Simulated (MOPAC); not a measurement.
# C4H10S (SMILES CC(C)(C)S) at AM1

Wanted: a structure relaxation of C4H10S. 

Program for the calculation: MOPAC 23.2.5.

7 further runs of the same task are left out: 7 set aside as unsound or not needed.

**Experimental background.**

CRC Handbook of Chemistry and Physics quotes, for the gas at 298.15 K: heat of formation -26.2 kcal/mol.

How close the calculation comes is told below.

## 1. The molecule

The species is C4H10S (15 atoms), meant as a singlet with charge 0. As SMILES, `CC(C)(C)S`. All atoms were displaced at random from a relaxed shape. The run starts from this shape.

Bond lengths: C1–C2 1.532 Å, C2–C3 1.543 Å, C2–C4 1.524 Å, C2–S5 1.832 Å, C1–H6 1.101 Å, C1–H7 1.086 Å, C1–H8 1.084 Å, C3–H9 1.112 Å, C3–H10 1.102 Å, C3–H11 1.087 Å, C4–H12 1.072 Å, C4–H13 1.086 Å, C4–H14 1.099 Å, S5–H15 1.344 Å. Some angles: C1–C2–C3 109.6°, C1–C2–C4 111.5°, C1–C2–S5 110.5°, C3–C2–C4 109.3°, C3–C2–S5 104.3°, C4–C2–S5 111.4°, C2–C1–H6 110.4°, C2–C1–H7 109.3°, C2–C1–H8 110.5°, C2–C3–H9 112.2°.

## 2. A structure relaxation at AM1

Contents of job.mop:

```
AM1 CYCLES=300 MULLIK BONDS GNORM=0.01 DISP AUX(PRECISION=9) THREADS=1
AM1 optimise
CC(C)(C)S
C -1.304650 1 0.259036 1 0.566500 1
C 0.110305 1 0.179735 1 -0.016425 1
C 1.075417 1 -0.394916 1 1.041324 1
C 0.152042 1 -0.694406 1 -1.264113 1
S 0.759218 1 1.859574 1 -0.355380 1
H -1.312920 1 0.890616 1 1.468320 1
H -1.974070 1 0.691603 1 -0.171710 1
H -1.660839 1 -0.729056 1 0.834773 1
H 1.084546 1 0.211098 1 1.974113 1
H 2.103156 1 -0.458266 1 0.648473 1
H 0.741391 1 -1.389264 1 1.325018 1
H -0.195475 1 -1.680877 1 -1.030114 1
H 1.158465 1 -0.750475 1 -1.667073 1
H -0.505919 1 -0.263674 1 -2.032329 1
H -0.165335 1 2.206772 1 -1.267222 1
```

Started as:

```
$ mopac job.mop
```

job.out:

```text
MOPAC v23.2.5
AM1 CALCULATION RESULTS
[...]
 *  GNORM      - EXIT WHEN GRADIENT NORM DROPS BELOW 0.010
[...]
           Empirical Formula: C4 H10 S  =    15 atoms
      MOLECULAR POINT GROUP   :   C1
[...]
 CYCLE:     1 TIME:   0.008 TIME LEFT:  2.00D  GRAD.:   105.016 HEAT: -14.38394
[...]
 CYCLE:    81 TIME:   0.008 TIME LEFT:  2.00D  GRAD.:     0.081 HEAT: -18.71794
[...]
     SCF FIELD WAS ACHIEVED
[...]
                              SUM =        -18.71794 KCAL/MOL = FINAL HEAT OF FORMATION
          TOTAL ENERGY            =       -844.88623 EV
          ELECTRONIC ENERGY       =      -3452.31904 EV
          CORE-CORE REPULSION     =       2607.43280 EV
          COSMO AREA              =        133.44 SQUARE ANGSTROMS
          COSMO VOLUME            =        130.60 CUBIC ANGSTROMS
          GRADIENT NORM           =          0.08092          =       0.02089 PER ATOM
          IONIZATION POTENTIAL    =          8.892890 EV
          HOMO LUMO ENERGIES (EV) =         -8.893  0.834
          NO. OF FILLED LEVELS    =         16
          MOLECULAR WEIGHT        =         90.1830         POINT GROUP:  Cs
[...]
                             CARTESIAN COORDINATES
   1    C       -1.288448496     0.264911574     0.552020564
   2    C        0.115944561     0.172780077    -0.000333920
   3    C        1.069032980    -0.380032963     1.037479842
   4    C        0.138645954    -0.669342505    -1.255793202
   5    S        0.755789664     1.819461433    -0.346758274
   6    H       -1.310681581     0.917978103     1.457874992
   7    H       -1.984973268     0.687692773    -0.211878795
   8    H       -1.655673734    -0.751598520     0.837906031
   9    H        1.064632305     0.260602205     1.952798564
  10    H        2.108980743    -0.419665972     0.631066403
  11    H        0.759762408    -1.414562478     1.325336146
  12    H       -0.184558155    -1.713968272    -1.023159695
  13    H        1.169241433    -0.704108768    -1.684863186
[...]
              NET ATOMIC CHARGES AND DIPOLE CONTRIBUTIONS
  ATOM NO.   TYPE          CHARGE      No. of ELECS.   s-Pop       p-Pop
    1          C          -0.210086        4.2101     1.22967     2.98042
    2          C          -0.124029        4.1240     1.21153     2.91250
    3          C          -0.201058        4.2011     1.22562     2.97544
    4          C          -0.210213        4.2102     1.22968     2.98054
    5          S          -0.048897        6.0489     1.87517     4.17373
    6          H           0.093161        0.9068     0.90684
    7          H           0.075388        0.9246     0.92461
    8          H           0.081090        0.9189     0.91891
    9          H           0.091605        0.9084     0.90840
   10          H           0.091641        0.9084     0.90836
   11          H           0.081879        0.9181     0.91812
   12          H           0.081143        0.9189     0.91886
[...]
 DIPOLE           X         Y         Z       TOTAL
 POINT-CHG.    -0.141    -0.771     0.287     0.835
 HYBRID        -1.164    -0.587    -0.620     1.444
 SUM           -1.306    -1.358    -0.333     1.913
[...]
 * JOB ENDED NORMALLY *
[...]
```

It took 0.38 s on 1 thread of Arm Neoverse N1, shared host.

Step by step:

```tsv
step	energy from the first frame kept (eV)	largest force (eV/Å)
0	0.0000	1.9390
4	-0.1808	0.2291
8	-0.1855	0.1949
12	-0.1868	0.0700
16	-0.1875	0.0303
20	-0.1877	0.0144
24	-0.1878	0.0092
28	-0.1878	0.0061
32	-0.1879	0.0126
36	-0.1879	0.0026
40	-0.1879	0.0019
44	-0.1879	0.0012
48	-0.1879	0.0008
52	-0.1879	0.0035
56	-0.1879	0.0100
60	-0.1879	0.0046
64	-0.1879	0.0032
68	-0.1876	0.0284
72	-0.1879	0.0048
76	-0.1879	0.0129
80	-0.1879	0.0016
```

After the run. Bond lengths: C1–C2 1.512 Å, C2–C3 1.514 Å, C2–C4 1.512 Å, C2–S5 1.800 Å, C1–H6 1.117 Å, C1–H7 1.117 Å, C1–H8 1.118 Å, C3–H9 1.117 Å, C3–H10 1.117 Å, C3–H11 1.117 Å, C4–H12 1.118 Å, C4–H13 1.117 Å, C4–H14 1.117 Å, S5–H15 1.320 Å. Some angles: C1–C2–C3 110.9°, C1–C2–C4 110.6°, C1–C2–S5 110.2°, C3–C2–C4 110.9°, C3–C2–S5 104.0°, C4–C2–S5 110.1°, C2–C1–H6 110.5°, C2–C1–H7 110.6°, C2–C1–H8 110.1°, C2–C3–H9 110.5°.

## 3. Results

Level: AM1.

| quantity | value |
| --- | --- |
| total energy at the end | -31.04900 Eh |
| dipole moment | 1.91 D |
| HOMO energy | -8.89 eV |
| LUMO energy | 0.83 eV |
| HOMO–LUMO gap | 9.73 eV |
| heat of formation | -18.7 kcal/mol |

**Reading.** At the final geometry: Bond lengths: C1–C2 1.512 Å, C2–C3 1.514 Å, C2–C4 1.512 Å, C2–S5 1.800 Å, C1–H6 1.117 Å, C1–H7 1.117 Å, C1–H8 1.118 Å, C3–H9 1.117 Å, C3–H10 1.117 Å, C3–H11 1.117 Å, C4–H12 1.118 Å, C4–H13 1.117 Å, C4–H14 1.117 Å, S5–H15 1.320 Å. Some angles: C1–C2–C3 110.9°, C1–C2–C4 110.6°, C1–C2–S5 110.2°, C3–C2–C4 110.9°, C3–C2–S5 104.0°, C4–C2–S5 110.1°, C2–C1–H6 110.5°, C2–C1–H7 110.6°, C2–C1–H8 110.1°, C2–C3–H9 110.5°. The optimisation took 80 steps and changed the energy by -0.188 eV. Mulliken charges run from -0.34 on C4 to +0.14 on H13. The measured heat of formation at 298 K is -26.2 kcal/mol (CRC Handbook of Chemistry and Physics); the method is off by +7.5 kcal/mol.
